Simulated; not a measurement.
# BHO (singlet): one geometry, many settings at scale of all distances = 2.439

Aim: run BHO (singlet) at one geometry under a spread of methods and options, and see what each costs and gives.

Program: an electronic-structure code, Gaussian basis. Level of theory: the settings change from run to run. These are calculated values, not measurements.

12 further runs of the same task are left out: 10 that didn't finish, 2 set aside as unsound or not needed.

### Step 1. The system

The geometry derives from a PBE0/def2-TZVP stationary point (not a proven minimum). All distances are scaled together.

3 atoms, charge 0, spin multiplicity 1.

Atoms are counted from 1 here; the program's logs count them from 0.

No contacts short enough for the rule that draws bonds.

### Step 2. NEVPT2(2,7)/6-31G

Contents of in.yaml:

```yaml
crystal:
  periodic: [false, false, false]
  atoms:
    - {symbol: B, position_ang: [0.000000, 0.000000, 2.842555]}
    - {symbol: O, position_ang: [0.000000, 0.000000, -0.260027]}
    - {symbol: H, position_ang: [0.000000, 0.000000, -2.582528]}
basis:
  gaussian: {orbitals: 6-31G}
correlation: {method: sc_nevpt2, electrons: outside_noble_gas, active_space: {window: {electrons: 2, orbitals: 7}}}
```

Launch:

```console
$ dft run in.yaml --threads 1 --pin off --events-out ev --progress --plain --max-ram 2393MiB
```

The log of the run, cut to the lines that bear on the results:

```text
Functional definition: HF
  name "HF"
  cite "Fock, Z. Phys. 61, 126 (1930) doi:10.1007/BF01340294"
  parent pbe
[...]
236 factors; integrals over basis functions are off by at most 2.3e-4 eV
[...]
mean field -2708.97811033 eV, -99.5531093433 hartree, gradient 2.7e-6 eV, S^2 0.000000; 11 other end points of the search recorded, 0 dependent functions left out; unrestricted orbitals would lower it
reference -2708.97811033 eV, -99.5531093433 hartree; 7, 7 occupied and 13, 13 virtual orbitals, 236 factors
state -2712.49583776 eV, -99.6823834419 hartree
state -2712.49583776 eV, -99.6823834419 hartree; corrected -2714.99079302 eV, -99.7740713565 hartree
state -2712.49582879 eV, -99.6823831122 hartree
state -2712.49582879 eV, -99.6823831122 hartree; corrected -2714.94130861 eV, -99.7722528382 hartree
state -2712.49583776 eV, -99.6823834419 hartree; corrected -2714.99079302 eV, -99.7740713565 hartree
[...]
the orbitals are reached from a further start. From the first start the search ends at -2712.49582876 eV, -99.6823831112 hartree
WARN: 4 active orbitals are nearly empty or full. The corrections depend on them more than the energy does, and are more stable in an active space without them
Total energy: -2714.99079302 eV, -99.7740713565 hartree
```

Run time: 7 s. Hardware: 1 thread of Arm Neoverse V1, shared host.

From the report: 49 determinants; active occupations 1.15, 0.85, 0.00, 0.00, 0.00, 0.00, 0.00. 

### Step 3. CASCI(4,5)/6-31G*

Contents of in.yaml:

```yaml
crystal:
  periodic: [false, false, false]
  atoms:
    - {symbol: B, position_ang: [0.000000, 0.000000, 2.842555]}
    - {symbol: O, position_ang: [0.000000, 0.000000, -0.260027]}
    - {symbol: H, position_ang: [0.000000, 0.000000, -2.582528]}
basis:
  gaussian: {orbitals: "6-31G*"}
correlation: {active_space: {window: {electrons: 4, orbitals: 5}, fixed_orbitals: true, states: [{multiplicity: 1, weights: [0.5, 1, 1, 1]}]}}
```

Same command.

The log of the run, cut to the lines that bear on the results:

```text
Functional definition: HF
  name "HF"
  cite "Fock, Z. Phys. 61, 126 (1930) doi:10.1007/BF01340294"
  parent pbe
[...]
474 factors; integrals over basis functions are off by at most 1.7e-7 eV
[...]
mean field -2708.99895600 eV, -99.5538754074 hartree, gradient 3.9e-6 eV, S^2 0.000000; 11 other end points of the search recorded, 0 dependent functions left out
reference -2708.99895600 eV, -99.5538754074 hartree; 7, 7 occupied and 25, 25 virtual orbitals, 474 factors
state -2711.24652013 eV, -99.6364718660 hartree
state -2711.06417626 eV, -99.6297708522 hartree
state -2711.06014578 eV, -99.6296227348 hartree
state -2707.35328465 eV, -99.4933981011 hartree
WARN: the results are in doubt because the space or a class takes a part of the degenerate orbitals at -11.2088 eV
Total energy: -2710.02881907 eV, -99.5917221775 hartree
In doubt: the space or a class takes a part of the degenerate orbitals at -11.2088 eV
```

Wall time 0.42 s (1 thread of Arm Neoverse V1, shared host).

From the report: 28 determinants; active occupations (of the averaged states) 2.00, 1.28, 0.29, 0.29, 0.15. Mind the lines of doubt at the end of the log.

### Step 4. CCSDT(Q) on RHF/6-31G

Contents of in.yaml:

```yaml
crystal:
  periodic: [false, false, false]
  atoms:
    - {symbol: B, position_ang: [0.000000, 0.000000, 2.842555]}
    - {symbol: O, position_ang: [0.000000, 0.000000, -0.260027]}
    - {symbol: H, position_ang: [0.000000, 0.000000, -2.582528]}
basis:
  gaussian: {orbitals: 6-31G}
magnetization: {spin_polarized: false}
hamiltonian: {pseudopotentials: {relativity: none}}
correlation: {method: ccsdt_q, electrons: outside_noble_gas}
scf: {lower_state_search: off}
output: {forces: true}
```

Launched as before.

The log of the run, cut to the lines that bear on the results:

```text
Functional definition: HF
  name "HF"
  cite "Fock, Z. Phys. 61, 126 (1930) doi:10.1007/BF01340294"
  parent pbe
[...]
368 factors; integrals over basis functions are off by at most 6.3e-8 eV
[...]
mean field -2708.97814654 eV, -99.5531106739 hartree, gradient 2.7e-6 eV, S^2 0.000000; 0 other end points of the search recorded, 0 dependent functions left out; unrestricted orbitals would lower it
2 core orbitals not correlated: weight in the atoms' cores, before any rotation towards them, 1.000 or more for the frozen orbitals, at most 0.000 for the correlated occupied ones
reference -2708.97814654 eV, -99.5531106739 hartree; 5, 5 occupied and 13, 13 virtual orbitals, 368 factors
second order -5.46782779 eV of doubles, -0.00000000 eV of singles
cycle   1  -5.12039477 eV  change    -1.1e0 eV  update   1.7e-1
[...]
cycle 140  -7.42016226 eV  change    2.3e-8 eV  update   1.9e-7
perturbative correction -0.08982111 eV, -0.0033008648 hartree
WARN: these amplitudes may be one of several solutions (largest doubles amplitude 0.68, level shift 5.45 eV)
[...]
Total energy: -2716.48812990 eV, -99.8290974722 hartree
Atom 0 at     0.000000     0.000000     2.842555 Å, force    -0.000000     0.000000    -0.999855 eV/Å
Atom 1 at     0.000000     0.000000    -0.260027 Å, force     0.000000    -0.000000     0.811648 eV/Å
Atom 2 at     0.000000     0.000000    -2.582528 Å, force    -0.000000     0.000000     0.188207 eV/Å
Dipole moment:     0.000000    -0.000000     0.637734 e Å
Checks for a lower state left out: starts, cluster_reference, orbital_swaps, neighbouring_geometries, increment
```

It took 12 s on 1 thread of Arm Neoverse V1, shared host.

From the report: correlation -7.5100 eV; T1 0.080; largest double amplitude 0.68. The report flags that the cluster equations may have other roots.

### Step 5. CCSDT on RHF/STO-3G

Contents of in.yaml:

```yaml
crystal:
  periodic: [false, false, false]
  atoms:
    - {symbol: B, position_ang: [0.000000, 0.000000, 2.842555]}
    - {symbol: O, position_ang: [0.000000, 0.000000, -0.260027]}
    - {symbol: H, position_ang: [0.000000, 0.000000, -2.582528]}
basis:
  gaussian: {orbitals: STO-3G}
magnetization: {spin_polarized: false}
correlation: {method: ccsdt, electrons: outside_noble_gas}
```

Launched as before.

The log of the run, cut to the lines that bear on the results:

```text
Functional definition: HF
  name "HF"
  cite "Fock, Z. Phys. 61, 126 (1930) doi:10.1007/BF01340294"
  parent pbe
[...]
155 factors; integrals over basis functions are off by at most 3.1e-8 eV
[...]
mean field -2667.86739115 eV, -98.0423182793 hartree, gradient 1.4e-6 eV, S^2 0.000000; 13 other end points of the search recorded, 0 dependent functions left out; unrestricted orbitals would lower it
[...]
determinant -2667.86739115 eV, -98.0423182793 hartree, with singles and doubles -2674.15044969 eV, -98.2732164217 hartree
determinant -2667.22967067 eV, -98.0188824839 hartree, with singles and doubles -2673.88853487 eV, -98.2635912297 hartree
determinant -2667.08151341 eV, -98.0134378051 hartree, with singles and doubles -2673.95705462 eV, -98.2661092841 hartree
determinant -2666.78459960 eV, -98.0025264237 hartree, with singles and doubles -2673.83680546 eV, -98.2616902090 hartree
determinant -2667.86739115 eV, -98.0423182793 hartree, with singles and doubles -2676.44912279 eV, -98.3576911003 hartree
[...]
determinant -2667.08151341 eV, -98.0134378051 hartree, with singles and doubles -2676.56169488 eV, -98.3618280483 hartree
determinant -2666.78459960 eV, -98.0025264237 hartree, with singles and doubles -2676.56224643 eV, -98.3618483172 hartree
unrestricted determinant -2678.18213329 eV, -98.4213780613 hartree, S^2 1.9781
2 core orbitals not correlated: weight in the atoms' cores, before any rotation towards them, 1.000 or more for the frozen orbitals, at most 0.000 for the correlated occupied ones
reference -2667.22967067 eV, -98.0188824839 hartree; 5, 5 occupied and 4, 4 virtual orbitals, 155 factors
second order -9.49512776 eV of doubles, -0.00000000 eV of singles
cycle   1  -3.23400781 eV  change    -1.4e0 eV  update   1.8e-1
[...]
cycle 223  -9.45955705 eV  change    6.9e-8 eV  update   2.7e-7
WARN: these amplitudes may be one of several solutions (largest doubles amplitude 1.24, level shift 16.26 eV)
WARN: in the space of 8 natural orbitals, full CI finds another state of this spin 2.672 eV below this run's state, or below the method's energy where it doesn't find this run's state
WARN: the method's energy lies above the unrestricted determinant's, so it is not that of the lowest state
Total energy: -2676.68922772 eV, -98.3665147936 hartree
```

Run time: 1.8 s. Hardware: 1 thread of Arm Neoverse V1, shared host.

From the report: correlation -9.4596 eV; T1 0.149; largest double amplitude 1.24. The report flags that the cluster equations may have other roots.

(Continued in part 2 of 2.)
